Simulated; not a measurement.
# C₃H₇Cl: a spread of methods and bases, part 2 of 2

Gaussian basis; the settings change from run to run. Earlier steps stand in the parts before.

## Step 6: B3LYP/6-31G*

Options: finite nuclei, the search for lower states set to off.

Contents of in.yaml:

```yaml
crystal:
  periodic: [false, false, false]
  atoms:
    - {symbol: C, position_ang: [-0.811366, 1.003974, 0.042623]}
    - {symbol: C, position_ang: [-0.136306, -0.246827, 0.573601]}
    - {symbol: C, position_ang: [0.973151, -0.768084, -0.310508]}
    - {symbol: Cl, position_ang: [0.367723, -1.319749, -1.901777]}
    - {symbol: H, position_ang: [-1.275777, 0.816045, -0.927035]}
    - {symbol: H, position_ang: [-1.587956, 1.349320, 0.727738]}
    - {symbol: H, position_ang: [-0.090532, 1.816733, -0.083207]}
    - {symbol: H, position_ang: [-0.872074, -1.041799, 0.726571]}
    - {symbol: H, position_ang: [0.310934, -0.042504, 1.553995]}
    - {symbol: H, position_ang: [1.471519, -1.627163, 0.136704]}
    - {symbol: H, position_ang: [1.715982, 0.003155, -0.518106]}
basis:
  gaussian: {orbitals: "6-31G*", nuclear_model: gaussian}
hamiltonian: {xc: {name: B3LYP}}
scf: {lower_state_search: off}
output: {forces: true}
```

Run with:

```sh
$ dft run in.yaml --threads 2 --pin off --events-out ev --progress --plain --max-ram 4352MiB
```

Output, shortened:

```text
Functional definition: B3LYP
  name "B3LYP"
  cite "Stephens, Devlin, Chabalowski & Frisch, J. Phys. Chem. 98, 11623 (1994) doi:10.1021/j100096a001"
  cite "Becke, Phys. Rev. A 38, 3098 (1988) doi:10.1103/PhysRevA.38.3098"
  cite "Lee, Yang & Parr, Phys. Rev. B 37, 785 (1988) doi:10.1103/PhysRevB.37.785"
  cite "Vosko, Wilk & Nusair, Can. J. Phys. 58, 1200 (1980) doi:10.1139/p80-159"
[...]
824 factors; integrals over basis functions are off by at most 6.2e-4 eV
[...]
mean field -15748.28410622 eV, -578.7387663332 hartree, gradient 4.6e-6 eV, S^2 0.000000; 0 other end points of the search recorded, 0 dependent functions left out
[...]
reference -15748.28429709 eV, -578.7387733477 hartree; 21, 21 occupied and 57, 57 virtual orbitals, 824 factors
Total energy: -15748.28429709 eV, -578.7387733477 hartree
[...]
Atom 2 at     0.973151    -0.768084    -0.310508 Å, force     0.340892     0.027793     0.242366 eV/Å
Atom 3 at     0.367723    -1.319749    -1.901777 Å, force    -0.189829    -0.246455    -0.637018 eV/Å
Atom 4 at    -1.275777     0.816045    -0.927035 Å, force    -0.060451     0.006757    -0.086511 eV/Å
Atom 5 at    -1.587956     1.349320     0.727738 Å, force    -0.089715     0.048171     0.074362 eV/Å
Atom 6 at    -0.090532     1.816733    -0.083207 Å, force     0.067389     0.101475    -0.014892 eV/Å
Atom 7 at    -0.872074    -1.041799     0.726571 Å, force    -0.074254    -0.071200     0.032796 eV/Å
Atom 8 at     0.310934    -0.042504     1.553995 Å, force     0.036503     0.017281     0.102777 eV/Å
Atom 9 at     1.471519    -1.627163     0.136704 Å, force     0.075314    -0.056384     0.070867 eV/Å
Atom 10 at     1.715982     0.003155    -0.518106 Å, force     0.088275     0.060469     0.025531 eV/Å
Dipole moment:     0.095867     0.154854     0.405261 e Å
Checks for a lower state left out: stability, starts, cluster_reference, orbital_swaps, neighbouring_geometries, increment
```

It took 1.4 s on 2 threads of Arm Neoverse V1, shared host.

Largest force 0.709 eV/Å, dipole 2.13 D.

## Step 7: LC-wPBE/cc-pVTZ

Set apart from the defaults: density fitting with cc-pVTZ-jkfit, relativity set to scalar, high accuracy.

Edit in.yaml of step 6 so:

```diff
@@ -15,5 +15,4 @@
 basis:
-  gaussian: {orbitals: "6-31G*", nuclear_model: gaussian}
-hamiltonian: {xc: {name: B3LYP}}
-scf: {lower_state_search: off}
-output: {forces: true}
+  gaussian: {orbitals: cc-pVTZ, fitting: {mean_field: cc-pVTZ-jkfit}}
+hamiltonian: {xc: {name: LC-wPBE}, pseudopotentials: {relativity: scalar}}
+accuracy: high
```

The command is unchanged.

Output, shortened:

```text
Functional definition: LC-wPBE
  name "LC-wPBE"
  cite "Vydrov & Scuseria, J. Chem. Phys. 125, 234109 (2006) doi:10.1063/1.2409292"
  cite "Heyd & Scuseria, J. Chem. Phys. 120, 7274 (2004) doi:10.1063/1.1668634"
  cite "Ernzerhof & Perdew, J. Chem. Phys. 109, 3313 (1998) doi:10.1063/1.476928"
  cite "Perdew, Burke & Ernzerhof, Phys. Rev. Lett. 77, 3865 (1996) doi:10.1103/PhysRevLett.77.3865"
  parent pbe
[...]
568 factors; integrals over basis functions are off by at most 6.7e-1 eV
568 factors; integrals over basis functions are off by at most 1.4e-5 eV
[...]
mean field -15779.57408774 eV, -579.8886519449 hartree, gradient 3.7e-8 eV, S^2 0.000000; 0 other end points of the search recorded, 0 dependent functions left out
reference -15779.57408774 eV, -579.8886519450 hartree; 21, 21 occupied and 201, 201 virtual orbitals, 568 factors
Total energy: -15779.57408774 eV, -579.8886519450 hartree
Relativity: scalar
```

It took 7 s on 2 threads of Arm Neoverse V1, shared host; peak memory 0.5 GiB.

## Step 8: revPBE/def2-SVPD

Set apart from the defaults: charge +1, multiplicity 2, a point charge of 2.00 e beside it.

Edit in.yaml of step 7 so:

```diff
@@ -15,4 +15,5 @@
 basis:
-  gaussian: {orbitals: cc-pVTZ, fitting: {mean_field: cc-pVTZ-jkfit}}
-hamiltonian: {xc: {name: LC-wPBE}, pseudopotentials: {relativity: scalar}}
-accuracy: high
+  gaussian: {orbitals: def2-SVPD, point_charges: [{charge: 2.00, position_ang: [4.627, 0.865, 0.444]}]}
+total_charge: 1
+magnetization: {spin_polarized: true, initial_magnetization: 1}
+hamiltonian: {xc: {name: revPBE}}
```

Same command.

Output, shortened:

```text
Functional definition: revPBE
  name "revPBE"
  cite "Zhang & Yang, Phys. Rev. Lett. 80, 890 (1998) doi:10.1103/PhysRevLett.80.890"
  cite "Perdew, Burke & Ernzerhof, Phys. Rev. Lett. 77, 3865 (1996) doi:10.1103/PhysRevLett.77.3865"
[...]
1231 factors; their error is unknown
[...]
mean field -15722.96593841 eV, -577.8083408274 hartree, gradient 7.0e-6 eV, S^2 0.751421; 10 other end points of the search recorded, 0 dependent functions left out
reference -15722.96600250 eV, -577.8083431829 hartree; 21, 20 occupied and 122, 123 virtual orbitals, 1231 factors
Total energy: -15722.96600250 eV, -577.8083431829 hartree
```

It took 19 s on 2 threads of Arm Neoverse V1, shared host; peak memory 0.4 GiB.

⟨S²⟩ 0.751.

## Step 9: wB97X/6-31G*

Options: unrestricted orbitals, coordinates scaled by 0.92.

Contents of in.yaml:

```yaml
crystal:
  periodic: [false, false, false]
  atoms:
    - {symbol: C, position_ang: [-0.746457, 0.923656, 0.039213]}
    - {symbol: C, position_ang: [-0.125401, -0.227081, 0.527713]}
    - {symbol: C, position_ang: [0.895299, -0.706637, -0.285668]}
    - {symbol: Cl, position_ang: [0.338306, -1.214169, -1.749635]}
    - {symbol: H, position_ang: [-1.173714, 0.750761, -0.852873]}
    - {symbol: H, position_ang: [-1.460919, 1.241375, 0.669519]}
    - {symbol: H, position_ang: [-0.083290, 1.671394, -0.076550]}
    - {symbol: H, position_ang: [-0.802308, -0.958455, 0.668445]}
    - {symbol: H, position_ang: [0.286059, -0.039104, 1.429675]}
    - {symbol: H, position_ang: [1.353798, -1.496990, 0.125768]}
    - {symbol: H, position_ang: [1.578703, 0.002902, -0.476658]}
basis:
  gaussian: {orbitals: "6-31G*"}
magnetization: {spin_polarized: true, initial_magnetization: 0}
hamiltonian: {xc: {name: wB97X}}
```

The command is unchanged.

Output, shortened:

```text
Functional definition: wB97X
  name "wB97X"
  cite "Chai & Head-Gordon, J. Chem. Phys. 128, 084106 (2008) doi:10.1063/1.2834918"
  cite "Becke, J. Chem. Phys. 107, 8554 (1997) doi:10.1063/1.475007"
[...]
  # The coefficients of nought are those of the uniform gas.
[...]
      + exact_x_lr(omega)
[...]
      + integral(e_c_pw_opposite_spin*poly(b97_u_opposite, 1, cos1, cos2, cos3, cos4))
820 factors; integrals over basis functions are off by at most 7.5e-4 eV
223 factors; integrals over basis functions are off by at most 3.2e-6 eV
[...]
mean field -15744.71877948 eV, -578.6077429923 hartree, gradient 6.8e-5 eV, S^2 0.000000; 0 other end points of the search recorded, 0 dependent functions left out
reference -15744.71875912 eV, -578.6077422438 hartree; 21, 21 occupied and 57, 57 virtual orbitals, 820 factors
Total energy: -15744.71875912 eV, -578.6077422438 hartree
```

Wall time 6 s (2 threads of Arm Neoverse V1, shared host); peak memory 0.3 GiB.

⟨S²⟩ 0.000.

## Step 10: r2SCANh/def2-mTZVP

This run has atoms shaken by 0.15 Å, D3(BJ) dispersion.

Contents of in.yaml:

```yaml
crystal:
  periodic: [false, false, false]
  atoms:
    - {symbol: C, position_ang: [-1.058272, 1.180188, 0.095074]}
    - {symbol: C, position_ang: [-0.155923, -0.240679, 0.770875]}
    - {symbol: C, position_ang: [1.345799, -0.818279, -0.420684]}
    - {symbol: Cl, position_ang: [0.293281, -1.229647, -1.954197]}
    - {symbol: H, position_ang: [-1.273916, 0.926412, -1.023728]}
    - {symbol: H, position_ang: [-1.729754, 1.436850, 0.666657]}
    - {symbol: H, position_ang: [-0.003562, 1.510629, -0.058641]}
    - {symbol: H, position_ang: [-0.768333, -1.059339, 0.611519]}
    - {symbol: H, position_ang: [0.350438, 0.058760, 1.645944]}
    - {symbol: H, position_ang: [1.302801, -1.833251, 0.056350]}
    - {symbol: H, position_ang: [1.804934, -0.060316, -0.447478]}
basis:
  gaussian: {orbitals: def2-mTZVP}
hamiltonian: {xc: {name: r2SCANh}, dispersion: d3bj}
```

Launched as before.

Output, shortened:

```text
Warning: the engine holds no damping parameters fitted to this dispersion correction and functional, so the run takes those fitted to r2scanh beside the three-body term, which d3bj leaves out (hamiltonian.dispersion, under Limitations)
Functional definition: r2SCANh
  name "r2SCANh"
  cite "Bursch, Neugebauer, Ehlert & Grimme, J. Chem. Phys. 156, 134105 (2022) doi:10.1063/5.0086040"
  cite "Furness, Kaplan, Ning, Perdew & Sun, J. Phys. Chem. Lett. 11, 8208 (2020) doi:10.1021/acs.jpclett.0c02405"
  cite "Furness, Kaplan, Ning, Perdew & Sun, J. Phys. Chem. Lett. 11, 9248 (2020) doi:10.1021/acs.jpclett.0c03077"
  parent r2scan
[...]
1089 factors; their error is unknown
[...]
mean field -15740.15114967 eV, -578.4398856929 hartree, gradient 4.1e-5 eV, S^2 0.000000; 0 other end points of the search recorded, 0 dependent functions left out
reference -15740.15115988 eV, -578.4398860679 hartree; 21, 21 occupied and 79, 79 virtual orbitals, 1089 factors
Total energy: -15740.21528921 eV, -578.4422427772 hartree
```

Wall time 2.9 s (2 threads of Arm Neoverse V1, shared host).

## Step 11: The runs in one table

| level | charge | multiplicity | geometry | functions | energy (eV) | time |
| --- | --- | --- | --- | --- | --- | --- |
| CAM-B3LYP/def2-SVP | 0 | 1 | relaxed | 95 | -15740.185 | 3.5 s |
| HSE06/cc-pVDZ | 0 | 1 | relaxed | 95 | -15740.110 | 8.5 s |
| RPBE/aug-pcseg-2 | 1 | 2 | relaxed | 349 | -15738.736 | 2.8 min |
| BLYP/def2-TZVP | 0 | 1 | shaken, point charge | 172 | -15747.398 | 2.2 s |
| B3LYP/6-31G* | 0 | 1 | relaxed | 78 | -15748.284 | 1.4 s |
| LC-wPBE/cc-pVTZ | 0 | 1 | relaxed | 222 | -15779.574 | 7 s |
| revPBE/def2-SVPD | 1 | 2 | relaxed, point charge | 143 | -15722.966 | 19 s |
| wB97X/6-31G* | 0 | 1 | scaled | 78 | -15744.719 | 6 s |
| r2SCANh/def2-mTZVP | 0 | 1 | shaken | 100 | -15740.215 | 2.9 s |

## Step 12: Outcome

The summary covers parts 1 to 2.

| quantity | value |
| --- | --- |
| runs | 9 |
| quickest | B3LYP/6-31G*, 1.4 s |
| slowest | RPBE/aug-pcseg-2, 2.8 min |
| spread of total energies, same state and geometry | 39.5 eV |
| dipole, same state and geometry | 1.87 to 2.13 D |

What this shows: Run time spans a factor of 123, from B3LYP/6-31G* to RPBE/aug-pcseg-2. The jobs differ in tasks and options as well as level. The totals spread over 39 eV; they can't be compared across methods or bases. Some of these runs are scalar-relativistic and others not, which shifts the totals of all-electron atoms past neon by eV; core potentials, where a basis has them, take the core out of the total altogether. At the PBE0-D4/def2-TZVP geometry and in the same state, runs without warnings or point charges leave forces up to 0.71 eV/Å (B3LYP/6-31G*). At that geometry and state the dipole changes by 14 % between the lowest and highest value.
